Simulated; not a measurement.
# SiNH₄ (doublet): one geometry, many settings at distance N1–H4 along a hydrogen transfer = 1.591 Å

What do other methods and options give for SiNH₄ (doublet) at this geometry, and how long do they take?

Program: an electronic-structure code, Gaussian basis. Level of theory: the settings change from run to run. These are calculated values, not measurements.

8 further runs of the same task are left out: 6 that didn't finish, 2 set aside as unsound or not needed.

### Step 1. What is computed

The geometry derives from fragments relaxed apart (PBE0/def2-TZVP) and kept rigid, so it is no stationary point. A hydrogen atom is moved between rigid fragments.

6 atoms, charge 0, spin multiplicity 2.

Atoms are counted from 1 here; the program's logs count them from 0.

Bond lengths: N1–H2 1.012 Å, N1–H3 1.012 Å, H4–Si5 1.536 Å, Si5–H6 1.532 Å. Angles: H2–N1–H3 107.1°, H4–Si5–H6 105.0°.

### Step 2. BCCD(T) on ROHF/cc-pVDZ

in.yaml

```yaml
crystal:
  periodic: [false, false, false]
  atoms:
    - {symbol: N, position_ang: [-2.002845, 0.019973, -0.019236]}
    - {symbol: H, position_ang: [-2.300124, 0.987807, -0.019236]}
    - {symbol: H, position_ang: [-2.300124, -0.382326, 0.861023]}
    - {symbol: H, position_ang: [-0.411845, 0.019973, -0.019236]}
    - {symbol: Si, position_ang: [1.124155, 0.019973, -0.019236]}
    - {symbol: H, position_ang: [1.520590, -1.459540, -0.019236]}
basis:
  gaussian: {orbitals: cc-pVDZ}
magnetization: {spin_polarized: false, initial_magnetization: 1}
correlation: {method: bccd_t, electrons: outside_noble_gas}
scf: {lower_state_search: off}
```

Started as:

```bash
> dft run in.yaml --threads 1 --pin off --events-out ev --progress --plain --max-ram 2393MiB
```

Standard output:

```text
Functional definition: HF
  name "HF"
  cite "Fock, Z. Phys. 61, 126 (1930) doi:10.1007/BF01340294"
  parent pbe
  exchange = exact_x
  correlation = 0
these checks for a lower state are left out or cut short: stability, starts, cluster_reference, orbital_swaps, neighbouring_geometries, increment
497 factors; integrals over basis functions are off by at most 1.2e-3 eV
mean field evaluation 1: about -9397.1648 eV, gradient 3.6e1 eV
mean field evaluation 2: about -9397.1654 eV, gradient 3.6e1 eV
mean field evaluation 4: about -9401.8239 eV, gradient 3.9e0 eV
mean field evaluation 8: about -9402.8067 eV, gradient 5.4e-1 eV
mean field evaluation 16: about -9402.8174 eV, gradient 1.9e-6 eV
mean field -9402.81740605 eV, -345.5471662139 hartree, gradient 1.9e-6 eV, S^2 0.750000; 0 other end points of the search recorded, 0 dependent functions left out
6 core orbitals not correlated: weight in the atoms' cores, before any rotation towards them, 1.000 or more for the frozen orbitals, at most 0.000 for the correlated occupied ones
reference -9402.81740605 eV, -345.5471662139 hartree; 7, 6 occupied and 39, 40 virtual orbitals, 497 factors
second order -6.71777236 eV of doubles, -0.09483865 eV of singles
cycle   1  -7.68885016 eV  change   -8.7e-1 eV  update   8.7e-2
cycle   2  -8.05043177 eV  change   -3.6e-1 eV  update   3.8e-2
cycle   3  -8.10481765 eV  change   -5.4e-2 eV  update   2.4e-2
cycle   4  -8.10242617 eV  change    2.4e-3 eV  update   1.5e-2
cycle   5  -8.09959862 eV  change    2.8e-3 eV  update   9.2e-3
cycle   6  -8.09824800 eV  change    1.4e-3 eV  update   5.8e-3
cycle   7  -8.09601582 eV  change    2.2e-3 eV  update   3.7e-3
cycle   8  -8.09679328 eV  change   -7.8e-4 eV  update   2.5e-3
cycle   9  -8.09701274 eV  change   -2.2e-4 eV  update   1.9e-3
cycle  10  -8.09651521 eV  change    5.0e-4 eV  update   1.5e-3
cycle  11  -8.09702790 eV  change   -5.1e-4 eV  update   1.3e-3
cycle  12  -8.09756694 eV  change   -5.4e-4 eV  update   1.1e-3
cycle  13  -8.09769978 eV  change   -1.3e-4 eV  update   8.3e-4
cycle  14  -8.09755797 eV  change    1.4e-4 eV  update   6.0e-4
cycle  15  -8.09724127 eV  change    3.2e-4 eV  update   3.7e-4
cycle  16  -8.09697295 eV  change    2.7e-4 eV  update   1.7e-4
cycle  17  -8.09700957 eV  change   -3.7e-5 eV  update   1.1e-4
cycle  18  -8.09705078 eV  change   -4.1e-5 eV  update   7.0e-5
cycle  19  -8.09709035 eV  change   -4.0e-5 eV  update   4.4e-5
cycle  20  -8.09708523 eV  change    5.1e-6 eV  update   2.7e-5
cycle  21  -8.09706653 eV  change    1.9e-5 eV  update   1.5e-5
cycle  22  -8.09706162 eV  change    4.9e-6 eV  update   9.3e-6
perturbative correction -0.20456864 eV, -0.0075177590 hartree
Total energy: -9411.11903632 eV, -345.8522454991 hartree
Checks for a lower state left out: stability, starts, cluster_reference, orbital_swaps, neighbouring_geometries, increment
```

It took 2.8 s on 1 thread of Arm Neoverse V1, shared host.

From the report: correlation -8.3016 eV; largest double amplitude 0.09.

### Step 3. BCCD(T)/cc-pVDZ

Edit in.yaml of step 2 so:

```diff
@@ -10,5 +10,5 @@
 basis:
-  gaussian: {orbitals: cc-pVDZ}
-magnetization: {spin_polarized: false, initial_magnetization: 1}
+  gaussian: {orbitals: cc-pVDZ, fitting: {mean_field: def2-universal-jkfit}}
+magnetization: {spin_polarized: true, initial_magnetization: 1}
+hamiltonian: {xc: {name: PBE}}
 correlation: {method: bccd_t, electrons: outside_noble_gas}
-scf: {lower_state_search: off}
```

Launched as before.

Standard output:

```text
Functional definition: PBE
  name "PBE"
  cite "Perdew, Burke & Ernzerhof, Phys. Rev. Lett. 77, 3865 (1996) doi:10.1103/PhysRevLett.77.3865"
  parent pbe
  parameter kappa = 0.804
  parameter beta = 0.06672455060314922
  exchange = pbe_x(kappa = kappa, mu = beta*pi^2/3)
  correlation = pbe_c(beta = beta)
277 factors; integrals over basis functions are off by at most 4.0e-1 eV
mean field evaluation 1: about -9408.6062 eV, gradient 5.0e1 eV
mean field evaluation 2: about -9408.6065 eV, gradient 5.0e1 eV
mean field evaluation 4: about -9417.1498 eV, gradient 1.9e1 eV
mean field evaluation 8: about -9419.5249 eV, gradient 1.6e1 eV
mean field evaluation 16: about -9421.7958 eV, gradient 2.8e0 eV
mean field evaluation 32: about -9421.3063 eV, gradient 4.2e0 eV
mean field evaluation 64: about -9421.3277 eV, gradient 3.6e0 eV
mean field evaluation 96: about -9371.2536 eV, gradient 4.3e1 eV
mean field -9422.06298313 eV, -346.2544281265 hartree, gradient 2.0e-6 eV, S^2 0.897359; 8 other end points of the search recorded, 0 dependent functions left out
6 core orbitals not correlated: weight in the atoms' cores, before any rotation towards them, 1.000 or more for the frozen orbitals, at most 0.000 for the correlated occupied ones
reference -9401.93370147 eV, -345.5146906695 hartree; 7, 6 occupied and 39, 40 virtual orbitals, 277 factors
second order -7.55208424 eV of doubles, -0.56018870 eV of singles
cycle   1  -8.40354262 eV  change   -2.8e-1 eV  update   9.6e-2
cycle   2  -8.65282404 eV  change   -2.5e-1 eV  update   6.2e-2
cycle   3  -8.82844790 eV  change   -1.8e-1 eV  update   2.8e-2
cycle   4  -8.84922904 eV  change   -2.1e-2 eV  update   2.0e-2
cycle   5  -8.85962107 eV  change   -1.0e-2 eV  update   1.5e-2
cycle   6  -8.86066578 eV  change   -1.0e-3 eV  update   1.2e-2
cycle   7  -8.87108308 eV  change   -1.0e-2 eV  update   1.0e-2
cycle   8  -8.88488316 eV  change   -1.4e-2 eV  update   8.4e-3
cycle   9  -8.89357197 eV  change   -8.7e-3 eV  update   6.5e-3
cycle  10  -8.89335207 eV  change    2.2e-4 eV  update   4.5e-3
cycle  11  -8.89392098 eV  change   -5.7e-4 eV  update   3.0e-3
cycle  12  -8.88840685 eV  change    5.5e-3 eV  update   1.8e-3
cycle  13  -8.89279127 eV  change   -4.4e-3 eV  update   9.8e-4
cycle  14  -8.89067315 eV  change    2.1e-3 eV  update   6.6e-4
cycle  15  -8.89083126 eV  change   -1.6e-4 eV  update   3.6e-4
cycle  16  -8.89077063 eV  change    6.1e-5 eV  update   2.5e-4
cycle  17  -8.89065445 eV  change    1.2e-4 eV  update   1.7e-4
cycle  18  -8.89082672 eV  change   -1.7e-4 eV  update   1.1e-4
cycle  19  -8.89088792 eV  change   -6.1e-5 eV  update   6.5e-5
cycle  20  -8.89089609 eV  change   -8.2e-6 eV  update   4.4e-5
cycle  21  -8.89089707 eV  change   -9.7e-7 eV  update   3.0e-5
cycle  22  -8.89089965 eV  change   -2.6e-6 eV  update   2.1e-5
cycle  23  -8.89090356 eV  change   -3.9e-6 eV  update   1.6e-5
cycle  24  -8.89090302 eV  change    5.4e-7 eV  update   1.3e-5
cycle  25  -8.89089779 eV  change    5.2e-6 eV  update   8.4e-6
perturbative correction -0.20481573 eV, -0.0075268393 hartree
Total energy: -9411.02941499 eV, -345.8489519761 hartree
```

It took 7 s on 1 thread of Arm Neoverse V1, shared host.

From the report: ⟨S²⟩ of the determinant 0.897 (pure doublet: 0.75); correlation -9.0957 eV; largest double amplitude 0.09.

### Step 4. CCSD(T) on ROHF/STO-3G

Edit in.yaml of step 3 so:

```diff
@@ -10,5 +10,5 @@
 basis:
-  gaussian: {orbitals: cc-pVDZ, fitting: {mean_field: def2-universal-jkfit}}
-magnetization: {spin_polarized: true, initial_magnetization: 1}
-hamiltonian: {xc: {name: PBE}}
-correlation: {method: bccd_t, electrons: outside_noble_gas}
+  gaussian: {orbitals: STO-3G}
+magnetization: {spin_polarized: false, initial_magnetization: 1}
+hamiltonian: {pseudopotentials: {relativity: none}}
+correlation: {method: ccsd_t, electrons: all, diis_vectors: 12}
```

Same command.

Standard output:

```text
Functional definition: HF
  name "HF"
  cite "Fock, Z. Phys. 61, 126 (1930) doi:10.1007/BF01340294"
  parent pbe
  exchange = exact_x
  correlation = 0
207 factors; integrals over basis functions are off by at most 2.4e-5 eV
mean field evaluation 1: about -9287.0606 eV, gradient 2.4e1 eV
mean field evaluation 2: about -9287.1348 eV, gradient 2.4e1 eV
mean field evaluation 4: about -9291.1337 eV, gradient 4.7e0 eV
mean field evaluation 8: about -9291.5999 eV, gradient 2.7e-1 eV
mean field evaluation 16: about -9289.4620 eV, gradient 1.9e1 eV
mean field evaluation 32: about -9291.6044 eV, gradient 2.9e-1 eV
mean field evaluation 64: about -9281.6169 eV, gradient 6.1e-3 eV
mean field -9291.60264101 eV, -341.4600989827 hartree, gradient 1.7e-6 eV, S^2 0.750000; 3 other end points of the search recorded, 0 dependent functions left out
mean field evaluation 96: about -9290.5080 eV, gradient 9.8e0 eV
mean field evaluation 128: about -9291.2270 eV, gradient 1.8e-1 eV
determinant -9291.60264101 eV, -341.4600989827 hartree, with singles and doubles -9294.63688556 eV, -341.5716054130 hartree
determinant -9288.95845730 eV, -341.3629270237 hartree, with singles and doubles -9293.74226734 eV, -341.5387288001 hartree
reference -9291.60264101 eV, -341.4600989827 hartree; 13, 12 occupied and 5, 6 virtual orbitals, 207 factors
second order -1.98031128 eV of doubles, -0.04689955 eV of singles
cycle   1  -3.03413138 eV  change    1.1e-4 eV  update   1.7e-3
cycle   2  -3.03427945 eV  change   -1.5e-4 eV  update   1.4e-3
cycle   3  -3.03452483 eV  change   -2.5e-4 eV  update   9.7e-4
cycle   4  -3.03485954 eV  change   -3.3e-4 eV  update   5.1e-4
cycle   5  -3.03511316 eV  change   -2.5e-4 eV  update   2.9e-4
cycle   6  -3.03538256 eV  change   -2.7e-4 eV  update   2.4e-4
cycle   7  -3.03537626 eV  change    6.3e-6 eV  update   1.9e-4
cycle   8  -3.03512903 eV  change    2.5e-4 eV  update   1.5e-4
cycle   9  -3.03501837 eV  change    1.1e-4 eV  update   1.0e-4
cycle  10  -3.03517730 eV  change   -1.6e-4 eV  update   5.9e-5
cycle  11  -3.03525770 eV  change   -8.0e-5 eV  update   3.1e-5
cycle  12  -3.03525314 eV  change    4.6e-6 eV  update   2.2e-5
perturbative correction -0.01495142 eV, -0.0005494544 hartree
Total energy: -9294.65284557 eV, -341.5721919325 hartree
```

Wall time 0.51 s (1 thread of Arm Neoverse V1, shared host).

From the report: correlation -3.0502 eV; T1 0.016; largest double amplitude 0.10.

### Step 5. BCCD on ROHF/cc-pVDZ

Edit in.yaml of step 4 so:

```diff
@@ -10,5 +10,4 @@
 basis:
-  gaussian: {orbitals: STO-3G}
+  gaussian: {orbitals: cc-pVDZ}
 magnetization: {spin_polarized: false, initial_magnetization: 1}
-hamiltonian: {pseudopotentials: {relativity: none}}
-correlation: {method: ccsd_t, electrons: all, diis_vectors: 12}
+correlation: {method: bccd, electrons: outside_noble_gas}
```

The command is unchanged.

Standard output:

```text
Functional definition: HF
  name "HF"
  cite "Fock, Z. Phys. 61, 126 (1930) doi:10.1007/BF01340294"
  parent pbe
  exchange = exact_x
  correlation = 0
497 factors; integrals over basis functions are off by at most 1.2e-3 eV
mean field evaluation 1: about -9397.1648 eV, gradient 3.6e1 eV
mean field evaluation 2: about -9397.1654 eV, gradient 3.6e1 eV
mean field evaluation 4: about -9401.8239 eV, gradient 3.9e0 eV
mean field evaluation 8: about -9402.8067 eV, gradient 5.4e-1 eV
mean field evaluation 16: about -9402.8174 eV, gradient 1.9e-6 eV
mean field evaluation 32: about -9401.2973 eV, gradient 1.4e0 eV
mean field evaluation 64: about -9398.1384 eV, gradient 7.1e0 eV
mean field evaluation 96: about -9401.0575 eV, gradient 3.7e-3 eV
mean field evaluation 128: about -9394.7919 eV, gradient 1.6e1 eV
mean field evaluation 160: about -9395.0316 eV, gradient 4.6e0 eV
mean field -9402.81740605 eV, -345.5471662139 hartree, gradient 1.9e-6 eV, S^2 0.750000; 5 other end points of the search recorded, 0 dependent functions left out
mean field evaluation 192: about -9403.0201 eV, gradient 4.7e-1 eV
mean field evaluation 224: about -9402.8190 eV, gradient 3.1e0 eV
mean field evaluation 256: about -9402.9908 eV, gradient 4.4e-4 eV
mean field evaluation 288: about -9402.9919 eV, gradient 4.3e-3 eV
mean field evaluation 320: about -9402.9922 eV, gradient 2.1e-5 eV
determinant -9402.81740605 eV, -345.5471662139 hartree, with singles and doubles -9410.91895058 eV, -345.8448924840 hartree
determinant -9401.05749798 eV, -345.4824907850 hartree, with singles and doubles -9410.20581985 eV, -345.8186854129 hartree
determinant -9402.60235150 eV, -345.5392631049 hartree, with singles and doubles -9410.91050673 eV, -345.8445821780 hartree
determinant -9402.60235150 eV, -345.5392631049 hartree, with singles and doubles -9410.92382968 eV, -345.8450717874 hartree
determinant -9402.81740605 eV, -345.5471662139 hartree, with singles and doubles -9410.92691753 eV, -345.8451852638 hartree
unrestricted determinant -9403.21240991 eV, -345.5616823379 hartree, S^2 1.3121
6 core orbitals not correlated: weight in the atoms' cores, before any rotation towards them, 1.000 or more for the frozen orbitals, at most 0.000 for the correlated occupied ones
reference -9402.81740605 eV, -345.5471662139 hartree; 7, 6 occupied and 39, 40 virtual orbitals, 497 factors
second order -6.71777236 eV of doubles, -0.09483865 eV of singles
cycle   1  -8.10612280 eV  change    3.4e-3 eV  update   1.4e-2
cycle   2  -8.10356320 eV  change    2.6e-3 eV  update   4.8e-3
cycle   3  -8.09852943 eV  change    5.0e-3 eV  update   3.2e-3
cycle   4  -8.09691756 eV  change    1.6e-3 eV  update   1.8e-3
cycle   5  -8.09743732 eV  change   -5.2e-4 eV  update   1.1e-3
cycle   6  -8.09738450 eV  change    5.3e-5 eV  update   8.3e-4
cycle   7  -8.09714058 eV  change    2.4e-4 eV  update   6.6e-4
cycle   8  -8.09717650 eV  change   -3.6e-5 eV  update   5.2e-4
cycle   9  -8.09715774 eV  change    1.9e-5 eV  update   4.2e-4
cycle  10  -8.09708892 eV  change    6.9e-5 eV  update   3.4e-4
cycle  11  -8.09710480 eV  change   -1.6e-5 eV  update   2.6e-4
cycle  12  -8.09702747 eV  change    7.7e-5 eV  update   1.8e-4
cycle  13  -8.09704834 eV  change   -2.1e-5 eV  update   1.2e-4
cycle  14  -8.09705131 eV  change   -3.0e-6 eV  update   7.2e-5
cycle  15  -8.09706123 eV  change   -9.9e-6 eV  update   3.7e-5
cycle  16  -8.09706515 eV  change   -3.9e-6 eV  update   1.7e-5
cycle  17  -8.09706314 eV  change    2.0e-6 eV  update   8.8e-6
Total energy: -9410.91446919 eV, -345.8447277959 hartree
```

Run time: 9 s. Hardware: 1 thread of Arm Neoverse V1, shared host.

From the report: correlation -8.0971 eV; largest double amplitude 0.09.

### Step 6. All runs side by side

Where basis and cores are those of an earlier UCCSDT(Q)/cc-pVDZ run (-9411.1696 eV), and the state is the same kind, the miss against it is given.

```
                            level         correlated  functions  energy (eV)  from UCCSDT(Q) (meV)    time
          BCCD(T) on ROHF/cc-pVDZ  outside noble gas         52   -9411.1190                  50.6   2.8 s
BCCD(T)/cc-pVDZ (on PBE orbitals)  outside noble gas         52   -9411.0294                 140.2     7 s
           CCSD(T) on ROHF/STO-3G                all         18   -9294.6528                        0.51 s
             BCCD on ROHF/cc-pVDZ  outside noble gas         52   -9410.9145                 255.2     9 s
```

### Step 7. Results

| quantity | value |
| --- | --- |
| runs | 4 |
| quickest | CCSD(T) on ROHF/STO-3G, 0.51 s |
| slowest | BCCD on ROHF/cc-pVDZ, 9 s |

In words: Total energies in different bases, with other cores or another treatment of relativity can't be set against each other. BCCD on ROHF/cc-pVDZ took 18 times as long as CCSD(T) on ROHF/STO-3G; the jobs differ in more than the method. Among the correlated runs with a miss given, it spans +51 to +255 meV. Cores frozen from Kohn-Sham orbitals shift the total energy.
